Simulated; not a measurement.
# Si²⁺ in [Ne] 3s2: an all-electron calculation

Aim: the levels, the sizes of the orbitals and the parts of the energy of the silicon ion Si2+.

Method: scalar-relativistic Kohn-Sham, HCTH/407, spin-polarised, spherical densities, finite nucleus. Code: a radial shooting solver on a logarithmic mesh, Libxc functionals.

### Step 1. The atom as given

| Item | Value |
| --- | --- |
| element | silicon (Z = 14) |
| charge | +2 |
| electrons | 12 |
| configuration | [Ne] 3s2 |
| nuclear rms radius | 3.1224 fm |

Outer shells as boxes (Hund's rule):

Si²⁺
```
[Ne] core
3s [↑↓]
```

### Step 2. The run

Input:

```text
Z 14
configuration [Ne] 3s2 3p0 4s0
relativity scalar-relativistic
functional hcth_407
spin polarised
nucleus finite rms 3.1224 fm
c 137.035999084
```

Started as:

```console
$ python run_ks.py task.json out
```

This one command runs every case of the session in turn.

Q: Predict the outcome of this run.

**Answer**, as computed:

| quantity | value |
| --- | --- |
| total energy | -289.12117 hartree |
| exchange-correlation share of it | 7.03 % |
| −T/E | 1.0020 |
| highest occupied level | 3s, -28.588 eV |
| most extended occupied level | 3s up, <r> = 1.96 bohr |
| radius at density 0.001 e/bohr³ | 3.44 bohr |
| maxima of the radial density | 2 |
| ionisation energy, NIST | 33.493 (exp.) eV |

What this shows: 3 principal shells are occupied and 2 maxima appear in the radial density; where shells overlap, one shows as a shoulder or not at all. −T/E is 1.002: with relativity the kinetic term as defined here no longer equals −E. The top level binds by 28.588 eV, 85 % of the NIST ionisation energy of 33.493 eV; the potential of a semilocal functional falls off too fast, so its top eigenvalue is too shallow. 

**Sources of the measured values.**

NIST reports: ionisation energy of Si²⁺ 33.493 eV.

Time and hardware: the run behind this took 0.35 s (wall time) on one thread (processor not recorded).
